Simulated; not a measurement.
# BH₄ (doublet): PBE, r2SCAN, B97M-V, PBE0, B3LYP over a scan of the distance B1–H5, cc-pVDZ, part 2 of 3

Gaussian basis; cc-pVDZ, all electrons in the functionals.

## Step 14: B97M-V, 1.081 Å

Contents of in.yaml:

```yaml
crystal:
  periodic: [false, false, false]
  atoms:
    - {symbol: B, position_ang: [0.003276, -0.006308, -0.006248]}
    - {symbol: H, position_ang: [0.417961, 0.806187, 0.804405]}
    - {symbol: H, position_ang: [-0.421051, -0.814002, 0.804213]}
    - {symbol: H, position_ang: [-0.409536, 0.802338, -0.821691]}
    - {symbol: H, position_ang: [0.377488, -0.726865, -0.719916]}
basis:
  gaussian: {orbitals: cc-pVDZ}
magnetization: {spin_polarized: true, initial_magnetization: 1}
hamiltonian: {xc: {name: B97M-V}}
```

Run with:

```
$ dft run in.yaml --threads 1 --pin off --events-out ev --progress --plain --max-ram 3840MiB --backend cpu
```

The program printed, shortened:

```text
Functional definition: B97M-V
  name "B97M-V"
  cite "Mardirossian & Head-Gordon, J. Chem. Phys. 142, 074111 (2015) doi:10.1063/1.4907719"
  cite "Becke, J. Chem. Phys. 107, 8554 (1997) doi:10.1063/1.475007"
  cite "Vydrov & Van Voorhis, J. Chem. Phys. 133, 244103 (2010) doi:10.1063/1.3521275"
  # Of w^i u^j: cxij and so on, Table III.
[...]
  gx(w, u) = cx00 + cx01*u + cx02*u^2 + (cx10 + cx11*u)*w
[...]
  gos(w, u) = cos00 + cos01*u + cos03*u^3 + cos10*w + cos32*w^3*u^2
[...]
      + integral(e_c_pw_mod_opposite_spin*gos(b97_w_opposite, b97_u_opposite)) + vv10(b, c)
386 factors; their error is unknown
[...]
mean field -738.10183432 eV, -27.1247421077 hartree, gradient 4.9e-5 eV, S^2 0.751893; 0 other end points of the search recorded, 0 dependent functions left out
reference -738.10187320 eV, -27.1247435368 hartree; 5, 4 occupied and 29, 30 virtual orbitals, 386 factors
Total energy: -738.10187320 eV, -27.1247435368 hartree
```

Wall time 1.3 s (1 thread of AMD EPYC 7R13, shared host).

From the report: ⟨S²⟩ of the determinant 0.752 (pure doublet: 0.75).

## Step 15: B97M-V, 1.220 Å

Contents of in.yaml:

```yaml
crystal:
  periodic: [false, false, false]
  atoms:
    - {symbol: B, position_ang: [0.000000, 0.000000, 0.000000]}
    - {symbol: H, position_ang: [0.414685, 0.812495, 0.810653]}
    - {symbol: H, position_ang: [-0.424327, -0.807694, 0.810461]}
    - {symbol: H, position_ang: [-0.412812, 0.808646, -0.815443]}
    - {symbol: H, position_ang: [0.422454, -0.813448, -0.805671]}
basis:
  gaussian: {orbitals: cc-pVDZ}
magnetization: {spin_polarized: true, initial_magnetization: 1}
hamiltonian: {xc: {name: B97M-V}}
```

Same command.

The program printed, shortened:

```text
Functional definition: B97M-V
  name "B97M-V"
  cite "Mardirossian & Head-Gordon, J. Chem. Phys. 142, 074111 (2015) doi:10.1063/1.4907719"
  cite "Becke, J. Chem. Phys. 107, 8554 (1997) doi:10.1063/1.475007"
  cite "Vydrov & Van Voorhis, J. Chem. Phys. 133, 244103 (2010) doi:10.1063/1.3521275"
  # Of w^i u^j: cxij and so on, Table III.
[...]
  gx(w, u) = cx00 + cx01*u + cx02*u^2 + (cx10 + cx11*u)*w
[...]
  gos(w, u) = cos00 + cos01*u + cos03*u^3 + cos10*w + cos32*w^3*u^2
[...]
      + integral(e_c_pw_mod_opposite_spin*gos(b97_w_opposite, b97_u_opposite)) + vv10(b, c)
386 factors; their error is unknown
[...]
mean field -738.38587001 eV, -27.1351802269 hartree, gradient 3.1e-5 eV, S^2 0.751860; 0 other end points of the search recorded, 0 dependent functions left out
reference -738.38590902 eV, -27.1351816607 hartree; 5, 4 occupied and 29, 30 virtual orbitals, 386 factors
Total energy: -738.38590902 eV, -27.1351816607 hartree
```

Wall time 1.4 s (1 thread of AMD EPYC 7R13, shared host).

From the report: ⟨S²⟩ of the determinant 0.752 (pure doublet: 0.75).

## Step 16: B97M-V, 1.349 Å

Contents of in.yaml:

```yaml
crystal:
  periodic: [false, false, false]
  atoms:
    - {symbol: B, position_ang: [-0.003024, 0.005823, 0.005767]}
    - {symbol: H, position_ang: [0.411661, 0.818318, 0.816420]}
    - {symbol: H, position_ang: [-0.427351, -0.801871, 0.816228]}
    - {symbol: H, position_ang: [-0.415836, 0.814469, -0.809676]}
    - {symbol: H, position_ang: [0.463963, -0.893374, -0.884833]}
basis:
  gaussian: {orbitals: cc-pVDZ}
magnetization: {spin_polarized: true, initial_magnetization: 1}
hamiltonian: {xc: {name: B97M-V}}
```

Same command.

The program printed, shortened:

```text
Functional definition: B97M-V
  name "B97M-V"
  cite "Mardirossian & Head-Gordon, J. Chem. Phys. 142, 074111 (2015) doi:10.1063/1.4907719"
  cite "Becke, J. Chem. Phys. 107, 8554 (1997) doi:10.1063/1.475007"
  cite "Vydrov & Van Voorhis, J. Chem. Phys. 133, 244103 (2010) doi:10.1063/1.3521275"
  # Of w^i u^j: cxij and so on, Table III.
[...]
  gx(w, u) = cx00 + cx01*u + cx02*u^2 + (cx10 + cx11*u)*w
[...]
  gos(w, u) = cos00 + cos01*u + cos03*u^3 + cos10*w + cos32*w^3*u^2
[...]
      + integral(e_c_pw_mod_opposite_spin*gos(b97_w_opposite, b97_u_opposite)) + vv10(b, c)
386 factors; their error is unknown
[...]
mean field -738.27754065 eV, -27.1311991965 hartree, gradient 7.7e-5 eV, S^2 0.752044; 0 other end points of the search recorded, 0 dependent functions left out
reference -738.27757982 eV, -27.1312006359 hartree; 5, 4 occupied and 29, 30 virtual orbitals, 386 factors
Total energy: -738.27757982 eV, -27.1312006359 hartree
```

Wall time 1.4 s (1 thread of AMD EPYC 7R13, shared host).

From the report: ⟨S²⟩ of the determinant 0.752 (pure doublet: 0.75).

From 1.220 Å: +10.5 kJ/mol.

## Step 17: B97M-V, 1.692 Å

Contents of in.yaml:

```yaml
crystal:
  periodic: [false, false, false]
  atoms:
    - {symbol: B, position_ang: [-0.011087, 0.021349, 0.021145]}
    - {symbol: H, position_ang: [0.403598, 0.833844, 0.831798]}
    - {symbol: H, position_ang: [-0.435414, -0.786345, 0.831606]}
    - {symbol: H, position_ang: [-0.423899, 0.829995, -0.794298]}
    - {symbol: H, position_ang: [0.574637, -1.106480, -1.095902]}
basis:
  gaussian: {orbitals: cc-pVDZ}
magnetization: {spin_polarized: true, initial_magnetization: 1}
hamiltonian: {xc: {name: B97M-V}}
```

Launched as before.

The program printed, shortened:

```text
Functional definition: B97M-V
  name "B97M-V"
  cite "Mardirossian & Head-Gordon, J. Chem. Phys. 142, 074111 (2015) doi:10.1063/1.4907719"
  cite "Becke, J. Chem. Phys. 107, 8554 (1997) doi:10.1063/1.475007"
  cite "Vydrov & Van Voorhis, J. Chem. Phys. 133, 244103 (2010) doi:10.1063/1.3521275"
  # Of w^i u^j: cxij and so on, Table III.
[...]
  gx(w, u) = cx00 + cx01*u + cx02*u^2 + (cx10 + cx11*u)*w
[...]
  gos(w, u) = cos00 + cos01*u + cos03*u^3 + cos10*w + cos32*w^3*u^2
[...]
      + integral(e_c_pw_mod_opposite_spin*gos(b97_w_opposite, b97_u_opposite)) + vv10(b, c)
386 factors; their error is unknown
[...]
mean field -737.45880986 eV, -27.1011113948 hartree, gradient 3.1e-5 eV, S^2 0.756608; 0 other end points of the search recorded, 0 dependent functions left out
reference -737.45884968 eV, -27.1011128583 hartree; 5, 4 occupied and 29, 30 virtual orbitals, 386 factors
Total energy: -737.45884968 eV, -27.1011128583 hartree
```

It took 1.4 s on 1 thread of AMD EPYC 7R13, shared host.

From the report: ⟨S²⟩ of the determinant 0.757 (pure doublet: 0.75).

From 1.220 Å: +89.4 kJ/mol.

## Step 18: B97M-V, 2.286 Å

Contents of in.yaml:

```yaml
crystal:
  periodic: [false, false, false]
  atoms:
    - {symbol: B, position_ang: [-0.025051, 0.048236, 0.047775]}
    - {symbol: H, position_ang: [0.389634, 0.860732, 0.858428]}
    - {symbol: H, position_ang: [-0.449378, -0.759457, 0.858236]}
    - {symbol: H, position_ang: [-0.437863, 0.856883, -0.767668]}
    - {symbol: H, position_ang: [0.766299, -1.475533, -1.461426]}
basis:
  gaussian: {orbitals: cc-pVDZ}
magnetization: {spin_polarized: true, initial_magnetization: 1}
hamiltonian: {xc: {name: B97M-V}}
```

Launched as before.

The program printed, shortened:

```text
Functional definition: B97M-V
  name "B97M-V"
  cite "Mardirossian & Head-Gordon, J. Chem. Phys. 142, 074111 (2015) doi:10.1063/1.4907719"
  cite "Becke, J. Chem. Phys. 107, 8554 (1997) doi:10.1063/1.475007"
  cite "Vydrov & Van Voorhis, J. Chem. Phys. 133, 244103 (2010) doi:10.1063/1.3521275"
  # Of w^i u^j: cxij and so on, Table III.
[...]
  gx(w, u) = cx00 + cx01*u + cx02*u^2 + (cx10 + cx11*u)*w
[...]
  gos(w, u) = cos00 + cos01*u + cos03*u^3 + cos10*w + cos32*w^3*u^2
[...]
      + integral(e_c_pw_mod_opposite_spin*gos(b97_w_opposite, b97_u_opposite)) + vv10(b, c)
386 factors; their error is unknown
[...]
mean field -736.50997973 eV, -27.0662425308 hartree, gradient 2.4e-5 eV, S^2 0.763617; 0 other end points of the search recorded, 0 dependent functions left out
reference -736.51002217 eV, -27.0662440902 hartree; 5, 4 occupied and 29, 30 virtual orbitals, 386 factors
Total energy: -736.51002217 eV, -27.0662440902 hartree
```

Wall time 1.6 s (1 thread of AMD EPYC 7R13, shared host).

From the report: ⟨S²⟩ of the determinant 0.764 (pure doublet: 0.75).

From 1.220 Å: +181.0 kJ/mol.

## Step 19: B97M-V, 3.318 Å

Contents of in.yaml:

```yaml
crystal:
  periodic: [false, false, false]
  atoms:
    - {symbol: B, position_ang: [-0.049311, 0.094950, 0.094042]}
    - {symbol: H, position_ang: [0.365374, 0.907445, 0.904695]}
    - {symbol: H, position_ang: [-0.473638, -0.712744, 0.904503]}
    - {symbol: H, position_ang: [-0.462123, 0.903596, -0.721401]}
    - {symbol: H, position_ang: [1.099289, -2.116715, -2.096478]}
basis:
  gaussian: {orbitals: cc-pVDZ}
magnetization: {spin_polarized: true, initial_magnetization: 1}
hamiltonian: {xc: {name: B97M-V}}
```

The command is unchanged.

The program printed, shortened:

```text
Functional definition: B97M-V
  name "B97M-V"
  cite "Mardirossian & Head-Gordon, J. Chem. Phys. 142, 074111 (2015) doi:10.1063/1.4907719"
  cite "Becke, J. Chem. Phys. 107, 8554 (1997) doi:10.1063/1.475007"
  cite "Vydrov & Van Voorhis, J. Chem. Phys. 133, 244103 (2010) doi:10.1063/1.3521275"
  # Of w^i u^j: cxij and so on, Table III.
[...]
  gx(w, u) = cx00 + cx01*u + cx02*u^2 + (cx10 + cx11*u)*w
[...]
  gos(w, u) = cos00 + cos01*u + cos03*u^3 + cos10*w + cos32*w^3*u^2
[...]
      + integral(e_c_pw_mod_opposite_spin*gos(b97_w_opposite, b97_u_opposite)) + vv10(b, c)
386 factors; their error is unknown
[...]
mean field -736.35761207 eV, -27.0606431224 hartree, gradient 2.1e-5 eV, S^2 0.750022; 0 other end points of the search recorded, 0 dependent functions left out
reference -736.35765891 eV, -27.0606448439 hartree; 5, 4 occupied and 29, 30 virtual orbitals, 386 factors
Total energy: -736.35765891 eV, -27.0606448439 hartree
```

Wall time 1.5 s (1 thread of AMD EPYC 7R13, shared host).

From the report: ⟨S²⟩ of the determinant 0.750 (pure doublet: 0.75).

From 1.220 Å: +195.7 kJ/mol.

## Step 20: PBE0, 1.081 Å

Contents of in.yaml:

```yaml
crystal:
  periodic: [false, false, false]
  atoms:
    - {symbol: B, position_ang: [0.003276, -0.006308, -0.006248]}
    - {symbol: H, position_ang: [0.417961, 0.806187, 0.804405]}
    - {symbol: H, position_ang: [-0.421051, -0.814002, 0.804213]}
    - {symbol: H, position_ang: [-0.409536, 0.802338, -0.821691]}
    - {symbol: H, position_ang: [0.377488, -0.726865, -0.719916]}
basis:
  gaussian: {orbitals: cc-pVDZ}
magnetization: {spin_polarized: true, initial_magnetization: 1}
hamiltonian: {xc: {name: PBE0}}
output: {forces: true, orbitals: {seedname: orbitals}}
```

Same command.

The program printed:

```text
Functional definition: PBE0
  name "PBE0"
  cite "Adamo & Barone, J. Chem. Phys. 110, 6158 (1999) doi:10.1063/1.478522"
  cite "Perdew, Burke & Ernzerhof, Phys. Rev. Lett. 77, 3865 (1996) doi:10.1103/PhysRevLett.77.3865"
  parent pbe
  parameter a = 0.25
  parameter kappa = 0.804
  parameter beta = 0.06672455060314922
  exchange = (1 - a)*pbe_x(kappa = kappa, mu = beta*pi^2/3) + a*exact_x
  correlation = pbe_c(beta = beta)
301 factors; integrals over basis functions are off by at most 8.7e-4 eV
mean field evaluation 1: about -735.4965 eV, gradient 1.3e1 eV
mean field evaluation 2: about -736.1494 eV, gradient 9.0e0 eV
mean field evaluation 4: about -736.7138 eV, gradient 1.4e-1 eV
mean field evaluation 8: about -736.7128 eV, gradient 1.7e-3 eV
mean field -736.71280009 eV, -27.0736960415 hartree, gradient 5.2e-5 eV, S^2 0.753683; 0 other end points of the search recorded, 0 dependent functions left out
the calculation of the forces begins
reference -736.71281985 eV, -27.0736967676 hartree; 5, 4 occupied and 29, 30 virtual orbitals, 301 factors
Total energy: -736.71281985 eV, -27.0736967676 hartree
Atom 0 at     0.003276    -0.006308    -0.006248 Å, force    -1.317993     2.670438     2.645395 eV/Å
Atom 1 at     0.417961     0.806187     0.804405 Å, force    -0.029012     0.153125     0.152019 eV/Å
Atom 2 at    -0.421051    -0.814002     0.804213 Å, force    -0.103075    -0.075686     0.262040 eV/Å
Atom 3 at    -0.409536     0.802338    -0.821691 Å, force    -0.100667     0.262310    -0.077956 eV/Å
Atom 4 at     0.377488    -0.726865    -0.719916 Å, force     1.550746    -3.010187    -2.981497 eV/Å
Dipole moment:    -0.001377    -0.000948    -0.000952 e Å
```

Wall time 0.49 s (1 thread of AMD EPYC 7R13, shared host).

From the report: ⟨S²⟩ of the determinant 0.754 (pure doublet: 0.75).

## Step 21: PBE0, 1.220 Å

Contents of in.yaml:

```yaml
crystal:
  periodic: [false, false, false]
  atoms:
    - {symbol: B, position_ang: [0.000000, 0.000000, 0.000000]}
    - {symbol: H, position_ang: [0.414685, 0.812495, 0.810653]}
    - {symbol: H, position_ang: [-0.424327, -0.807694, 0.810461]}
    - {symbol: H, position_ang: [-0.412812, 0.808646, -0.815443]}
    - {symbol: H, position_ang: [0.422454, -0.813448, -0.805671]}
basis:
  gaussian: {orbitals: cc-pVDZ}
magnetization: {spin_polarized: true, initial_magnetization: 1}
hamiltonian: {xc: {name: PBE0}}
output: {orbitals: {seedname: orbitals}}
```

The command is unchanged.

The program printed, shortened:

```text
Functional definition: PBE0
  name "PBE0"
  cite "Adamo & Barone, J. Chem. Phys. 110, 6158 (1999) doi:10.1063/1.478522"
  cite "Perdew, Burke & Ernzerhof, Phys. Rev. Lett. 77, 3865 (1996) doi:10.1103/PhysRevLett.77.3865"
  parent pbe
[...]
386 factors; their error is unknown
[...]
mean field -737.00898804 eV, -27.0845807479 hartree, gradient 3.1e-5 eV, S^2 0.753738; 0 other end points of the search recorded, 0 dependent functions left out
reference -737.00900777 eV, -27.0845814730 hartree; 5, 4 occupied and 29, 30 virtual orbitals, 386 factors
Total energy: -737.00900777 eV, -27.0845814730 hartree
```

It took 0.55 s on 1 thread of AMD EPYC 7R13, shared host.

From the report: ⟨S²⟩ of the determinant 0.754 (pure doublet: 0.75).

## Step 22: PBE0, 1.349 Å

Contents of in.yaml:

```yaml
crystal:
  periodic: [false, false, false]
  atoms:
    - {symbol: B, position_ang: [-0.003024, 0.005823, 0.005767]}
    - {symbol: H, position_ang: [0.411661, 0.818318, 0.816420]}
    - {symbol: H, position_ang: [-0.427351, -0.801871, 0.816228]}
    - {symbol: H, position_ang: [-0.415836, 0.814469, -0.809676]}
    - {symbol: H, position_ang: [0.463963, -0.893374, -0.884833]}
basis:
  gaussian: {orbitals: cc-pVDZ}
magnetization: {spin_polarized: true, initial_magnetization: 1}
hamiltonian: {xc: {name: PBE0}}
output: {forces: true, orbitals: {seedname: orbitals}}
```

The command is unchanged.

The program printed:

```text
Functional definition: PBE0
  name "PBE0"
  cite "Adamo & Barone, J. Chem. Phys. 110, 6158 (1999) doi:10.1063/1.478522"
  cite "Perdew, Burke & Ernzerhof, Phys. Rev. Lett. 77, 3865 (1996) doi:10.1103/PhysRevLett.77.3865"
  parent pbe
  parameter a = 0.25
  parameter kappa = 0.804
  parameter beta = 0.06672455060314922
  exchange = (1 - a)*pbe_x(kappa = kappa, mu = beta*pi^2/3) + a*exact_x
  correlation = pbe_c(beta = beta)
301 factors; integrals over basis functions are off by at most 9.5e-4 eV
mean field evaluation 1: about -735.9167 eV, gradient 1.2e1 eV
mean field evaluation 2: about -736.3865 eV, gradient 8.4e0 eV
mean field evaluation 4: about -736.9002 eV, gradient 1.8e-1 eV
mean field evaluation 8: about -736.8993 eV, gradient 1.6e-3 eV
mean field -736.89925565 eV, -27.0805481568 hartree, gradient 5.8e-5 eV, S^2 0.754257; 0 other end points of the search recorded, 0 dependent functions left out
the calculation of the forces begins
reference -736.89927563 eV, -27.0805488913 hartree; 5, 4 occupied and 29, 30 virtual orbitals, 301 factors
Total energy: -736.89927563 eV, -27.0805488913 hartree
Atom 0 at    -0.003024     0.005823     0.005767 Å, force     0.496745    -1.082905    -1.073017 eV/Å
Atom 1 at     0.411661     0.818318     0.816420 Å, force     0.185505     0.149694     0.150127 eV/Å
Atom 2 at    -0.427351    -0.801871     0.816228 Å, force    -0.048732    -0.234319     0.031713 eV/Å
Atom 3 at    -0.415836     0.814469    -0.809676 Å, force    -0.046845     0.030668    -0.234842 eV/Å
Atom 4 at     0.463963    -0.893374    -0.884833 Å, force    -0.586673     1.136862     1.126019 eV/Å
Dipole moment:     0.003441    -0.000053    -0.000028 e Å
```

Wall time 0.52 s (1 thread of AMD EPYC 7R13, shared host).

From the report: ⟨S²⟩ of the determinant 0.754 (pure doublet: 0.75).

From 1.220 Å: +10.6 kJ/mol.

## Step 23: PBE0, 1.692 Å

Contents of in.yaml:

```yaml
crystal:
  periodic: [false, false, false]
  atoms:
    - {symbol: B, position_ang: [-0.011087, 0.021349, 0.021145]}
    - {symbol: H, position_ang: [0.403598, 0.833844, 0.831798]}
    - {symbol: H, position_ang: [-0.435414, -0.786345, 0.831606]}
    - {symbol: H, position_ang: [-0.423899, 0.829995, -0.794298]}
    - {symbol: H, position_ang: [0.574637, -1.106480, -1.095902]}
basis:
  gaussian: {orbitals: cc-pVDZ}
magnetization: {spin_polarized: true, initial_magnetization: 1}
hamiltonian: {xc: {name: PBE0}}
output: {forces: true, orbitals: {seedname: orbitals}}
```

The command is unchanged.

The program printed:

```text
Functional definition: PBE0
  name "PBE0"
  cite "Adamo & Barone, J. Chem. Phys. 110, 6158 (1999) doi:10.1063/1.478522"
  cite "Perdew, Burke & Ernzerhof, Phys. Rev. Lett. 77, 3865 (1996) doi:10.1103/PhysRevLett.77.3865"
  parent pbe
  parameter a = 0.25
  parameter kappa = 0.804
  parameter beta = 0.06672455060314922
  exchange = (1 - a)*pbe_x(kappa = kappa, mu = beta*pi^2/3) + a*exact_x
  correlation = pbe_c(beta = beta)
302 factors; integrals over basis functions are off by at most 1.4e-3 eV
mean field evaluation 1: about -734.7160 eV, gradient 1.2e1 eV
mean field evaluation 2: about -734.7951 eV, gradient 1.2e1 eV
mean field evaluation 4: about -736.0453 eV, gradient 5.0e-1 eV
mean field evaluation 8: about -736.0497 eV, gradient 3.0e-2 eV
mean field evaluation 16: about -736.0497 eV, gradient 2.2e-5 eV
mean field -736.04973850 eV, -27.0493289774 hartree, gradient 2.2e-5 eV, S^2 0.765347; 0 other end points of the search recorded, 0 dependent functions left out
the calculation of the forces begins
reference -736.04975925 eV, -27.0493297400 hartree; 5, 4 occupied and 29, 30 virtual orbitals, 302 factors
Total energy: -736.04975925 eV, -27.0493297400 hartree
Atom 0 at    -0.011087     0.021349     0.021145 Å, force     0.222437    -0.798594    -0.792321 eV/Å
Atom 1 at     0.403598     0.833844     0.831798 Å, force     0.564695     0.070368     0.073954 eV/Å
Atom 2 at    -0.435414    -0.786345     0.831606 Å, force     0.038621    -0.515126    -0.455829 eV/Å
Atom 3 at    -0.423899     0.829995    -0.794298 Å, force     0.039020    -0.459135    -0.512152 eV/Å
Atom 4 at     0.574637    -1.106480    -1.095902 Å, force    -0.864773     1.702486     1.686348 eV/Å
Dipole moment:     0.031923    -0.022384    -0.022027 e Å
```

Run time: 0.52 s. Hardware: 1 thread of AMD EPYC 7R13, shared host.

From the report: ⟨S²⟩ of the determinant 0.765 (pure doublet: 0.75).

From 1.220 Å: +92.6 kJ/mol.

The fields below are evaluated on a grid from the run's orbitals.

Frontier orbitals at PBE0/cc-pVDZ (alpha spin), with the share of their density that lies nearest to each atom:

```csv
orbital,energy (eV),lies on
HOMO,-8.04,"H2, H5 about 23 % each; B1 22 %; H3, H4 about 16 % each"
LUMO,-0.35,B1 32 %; H5 31 %; H2 19 %
```

ELF in a plane through or near 2 of the atoms.

Ten even steps from ' ' (0.00) to '@' (1.00):
```
                                                        
                                                        
                                                        
                                                        
                        ..::--::                        
                        ::==++--..                      
          ::====--::....--++**==::......                
        ::%%@@@@@@%%++----++++++==++####**--..          
        ==@@@@@@@@@@%%++====++**%%@@@@@@@@##--          
      ..##@@@@@@@@@@@@%%==..--%%@@@@@@@@@@@@**          
      ..##@@@@@@@@@@@@%%==..--%%@@@@@@@@@@@@**          
        ==@@@@@@@@@@%%++====++**%%@@@@@@@@%%--          
        ::%%@@@@@@%%++----++++++++++####**--..          
          ::====--::....--++**==::......                
                        ::==++--..                      
                        ..::--::                        
                                                        
                                                        
                                                        
                                                        
```
The map spans 8.3 Å across and 7.5 Å up, centred on the molecule. Atoms in the plane (x, y in Å): H2 (1.2, 0.0), H5 (-1.6, 0.0).

On the surface of density 0.002 e/bohr³ the electrostatic potential runs from -0.25 to 0.83 V.

The spin density lies nearest to H5 41 %; B1 19 %; H2, H3, H4 about 14 % each.

## Step 24: PBE0, 2.286 Å

Contents of in.yaml:

```yaml
crystal:
  periodic: [false, false, false]
  atoms:
    - {symbol: B, position_ang: [-0.025051, 0.048236, 0.047775]}
    - {symbol: H, position_ang: [0.389634, 0.860732, 0.858428]}
    - {symbol: H, position_ang: [-0.449378, -0.759457, 0.858236]}
    - {symbol: H, position_ang: [-0.437863, 0.856883, -0.767668]}
    - {symbol: H, position_ang: [0.766299, -1.475533, -1.461426]}
basis:
  gaussian: {orbitals: cc-pVDZ}
magnetization: {spin_polarized: true, initial_magnetization: 1}
hamiltonian: {xc: {name: PBE0}}
output: {orbitals: {seedname: orbitals}}
```

Launched as before.

The program printed, shortened:

```text
Functional definition: PBE0
  name "PBE0"
  cite "Adamo & Barone, J. Chem. Phys. 110, 6158 (1999) doi:10.1063/1.478522"
  cite "Perdew, Burke & Ernzerhof, Phys. Rev. Lett. 77, 3865 (1996) doi:10.1103/PhysRevLett.77.3865"
  parent pbe
[...]
386 factors; their error is unknown
[...]
mean field -735.19361354 eV, -27.0178669654 hartree, gradient 2.5e-5 eV, S^2 0.765066; 0 other end points of the search recorded, 0 dependent functions left out
reference -735.19363653 eV, -27.0178678105 hartree; 5, 4 occupied and 29, 30 virtual orbitals, 386 factors
Total energy: -735.19363653 eV, -27.0178678105 hartree
```

Wall time 0.48 s (1 thread of AMD EPYC 7R13, shared host).

From the report: ⟨S²⟩ of the determinant 0.765 (pure doublet: 0.75).

From 1.220 Å: +175.2 kJ/mol.

[end of part 2 of 3]
